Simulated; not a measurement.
# BH3 (triplet): trial inputs and their diagnosis

3 inputs are run for BH3 (triplet) as typed; the log has to tell whether the result can be used and what must change.

Program: an electronic-structure code, Gaussian basis. Level of theory: the settings change from run to run. These are calculated values, not measurements.

20 further runs of the same task are left out: 4 for a known fault of the program, 8 that didn't finish, 8 set aside as unsound or not needed.

## 1. The geometry

The geometry is a PBE0/def2-TZVPD stationary point (not a proven minimum) of the parent state, kept for this charge and spin.

4 atoms, charge 0, spin multiplicity 3.

Atoms are counted from 1 here; the program's logs count them from 0.

Bond lengths: B1–H2 1.216 Å, B1–H3 1.216 Å, B1–H4 1.216 Å. Angles: H2–B1–H3 120.0°, H2–B1–H4 120.0°, H3–B1–H4 120.0°.

## 2. Attempt 1

in.yaml

```yaml
crystal:
  periodic: [false, false, false]
  atoms:
    - {symbol: B, position_ang: [0.000000, 0.000000, 0.000000]}
    - {symbol: H, position_ang: [1.215774, 0.014597, 0.003233]}
    - {symbol: H, position_ang: [-0.620523, 1.045595, -0.003567]}
    - {symbol: H, position_ang: [-0.595251, -1.060192, 0.000333]}
basis:
  gaussian: {orbitals: def2-SVP}
magnetization: {spin_polarized: false, initial_magnetization: 2}
correlation: {method: ccsd(t), electrons: all}
```

On the command line:

```
$ dft run in.yaml --threads 1 --pin off --events-out ev --progress --plain --max-ram 2393MiB
```

Log:

```text
Error: YAML parse error: error: line 11 column 23: unknown variant `ccsd(t)`, expected one of mp2, rpa, ccsd, ccsd_t, bccd, bccd_t, ccsdt, ccsdt_q, ccsdt_q_b, ccsdtq, fci, sc_nevpt2, fic_nevpt4_sd, fic_mrcisd_q, fic_mrcisd_q_relaxed
  --> <input>:11:23
   |
 9 |   gaussian: {orbitals: def2-SVP}
10 | magnetization: {spin_polarized: false, initial_magnetization: 2}
11 | correlation: {method: ccsd(t), electrons: all}
   |                       ^ unknown variant `ccsd(t)`, expected one of mp2, rpa, ccsd, ccsd_t, bccd, bccd_t, ccsdt, ccsdt_q, ccsdt_q_b, ccsdtq, fci, sc_nevpt2, fic_nevpt4_sd, fic_mrcisd_q, fic_mrcisd_q_relaxed
```

Wall time 0.03 s (1 thread of Intel Xeon Platinum 8375C at 2.90GHz, shared host).

Diagnosis: The run was refused. The method's name isn't one that the program knows. Cure: name one from the list in the message.

## 3. Attempt 2

in.yaml

```yaml
crystal:
  periodic: [false, false, false]
  atoms:
    - {symbol: B, position_ang: [1.265774, 0.064597, 0.303233]}
    - {symbol: H, position_ang: [1.215774, 0.014597, 0.003233]}
    - {symbol: H, position_ang: [-0.620523, 1.045595, -0.003567]}
    - {symbol: H, position_ang: [-0.595251, -1.060192, 0.000333]}
basis:
  gaussian: {orbitals: def2-mTZVP}
magnetization: {spin_polarized: false, initial_magnetization: 2}
correlation: {method: fic_nevpt4_sd, electrons: valence, active_space: {window: {electrons: 4, orbitals: 8}}}
```

Launched as before.

Log:

```text
Functional definition: HF
  name "HF"
  cite "Fock, Z. Phys. 61, 126 (1930) doi:10.1007/BF01340294"
  parent pbe
  exchange = exact_x
  correlation = 0
284 factors; integrals over basis functions are off by at most 3.4e-4 eV
mean field evaluation 1: about -625.9558 eV, gradient 1.5e1 eV
mean field evaluation 2: about -625.9569 eV, gradient 1.5e1 eV
mean field evaluation 4: about -627.8920 eV, gradient 2.6e0 eV
mean field evaluation 8: about -627.9138 eV, gradient 7.9e-1 eV
mean field evaluation 16: about -628.3843 eV, gradient 1.8e-5 eV
mean field evaluation 32: about -628.0213 eV, gradient 1.5e-3 eV
mean field -628.84755932 eV, -23.1097215568 hartree, gradient 2.8e-6 eV, S^2 2.000000; 5 other end points of the search recorded, 0 dependent functions left out
reference -628.84755932 eV, -23.1097215568 hartree; 5, 3 occupied and 23, 25 virtual orbitals, 284 factors
state -630.47342767 eV, -23.1694711167 hartree
state -630.47342767 eV, -23.1694711167 hartree; corrected -632.03732692 eV, -23.2269433542 hartree
Total energy: -632.03732692 eV, -23.2269433542 hartree
```

Run time: 4.6 s. Hardware: 1 thread of Intel Xeon Platinum 8375C at 2.90GHz, shared host; peak memory 0.28 GiB.

Diagnosis: The run converged, which proves nothing about the input. One atom lies on top of another. The shortest distance is 0.31 Å, against 1.22 Å in the geometry of step 1. Its energy belongs to another geometry. To mend it, restore its position.

## 4. Attempt 3

in.yaml

```yaml
crystal:
  periodic: [false, false, false]
  atoms:
    - {symbol: B, position_ang: [1.515774, 0.064597, 0.053233]}
    - {symbol: H, position_ang: [1.215774, 0.014597, 0.003233]}
    - {symbol: H, position_ang: [-0.620523, 1.045595, -0.003567]}
    - {symbol: H, position_ang: [-0.595251, -1.060192, 0.000333]}
basis:
  gaussian: {orbitals: cc-pVDZ}
magnetization: {spin_polarized: false, initial_magnetization: 2}
correlation: {method: ccsdt, electrons: outside_noble_gas, diis_vectors: 2}
```

The command is unchanged.

Log, cut to the lines that bear on the results:

```text
Functional definition: HF
  name "HF"
  cite "Fock, Z. Phys. 61, 126 (1930) doi:10.1007/BF01340294"
  parent pbe
[...]
489 factors; integrals over basis functions are off by at most 1.8e-7 eV
[...]
a density is far from that of the atoms, so the factors are made again for it
504 factors; integrals over basis functions are off by at most 1.6e-7 eV
[...]
mean field -625.97752729 eV, -23.0042498251 hartree, gradient 2.3e-6 eV, S^2 2.000000; 7 other end points of the search recorded, 0 dependent functions left out
[...]
determinant -625.97752729 eV, -23.0042498251 hartree, with singles and doubles -628.46780148 eV, -23.0957657137 hartree
determinant -623.90530787 eV, -22.9280971662 hartree, with singles and doubles -628.58159417 eV, -23.0999475179 hartree
determinant -623.63319262 eV, -22.9180971151 hartree, with singles and doubles -628.52646308 eV, -23.0979214878 hartree
[...]
determinant -623.63319262 eV, -22.9180971151 hartree, with singles and doubles -628.49629935 eV, -23.0968129912 hartree
[...]
determinant -622.57550058 eV, -22.8792276497 hartree, with singles and doubles -628.52670865 eV, -23.0979305123 hartree
determinant -622.57550058 eV, -22.8792276497 hartree, with singles and doubles -628.55399438 eV, -23.0989332444 hartree
unrestricted determinant -626.84297097 eV, -23.0360542938 hartree, S^2 2.9285
1 core orbitals not correlated: weight in the atoms' cores, before any rotation towards them, 0.999 or more for the frozen orbitals, at most 0.000 for the correlated occupied ones
reference -623.90530788 eV, -22.9280971665 hartree; 4, 2 occupied and 24, 26 virtual orbitals, 504 factors
second order -2.73316626 eV of doubles, -0.03147613 eV of singles
cycle   1  -3.21379625 eV  change   -9.0e-1 eV  update   1.4e-1
[...]
cycle 152  -4.81034740 eV  change    3.6e-7 eV  update   4.1e-7
WARN: these amplitudes may be one of several solutions (largest doubles amplitude 0.55, level shift 3.36 eV)
Total energy: -628.71565528 eV, -23.1048741727 hartree
```

Run time: 25 s. Hardware: 1 thread of Intel Xeon Platinum 8375C at 2.90GHz, shared host.

What is wrong: The run converged, which proves nothing about the input. One atom lies on top of another. The shortest distance is 0.31 Å, against 1.22 Å in the geometry of step 1. Its energy belongs to another geometry. Fix: restore its position.

## 5. How the runs ended

```csv
attempt,level,ended,cause,time
1,'ccsd(t)'/def2-SVP,refused,the method's name isn't one that the program knows,0.03 s
2,"NEVPT4(SD)(4,8)/def2-mTZVP",converged,one atom lies on top of another,4.6 s
3,CCSDT on ROHF/cc-pVDZ,converged,one atom lies on top of another,25 s
```

1 refused, 2 converged. The input that converges on a wrong geometry or spin is the dangerous one: no error points at it, so geometry and ⟨S²⟩ have to be checked.
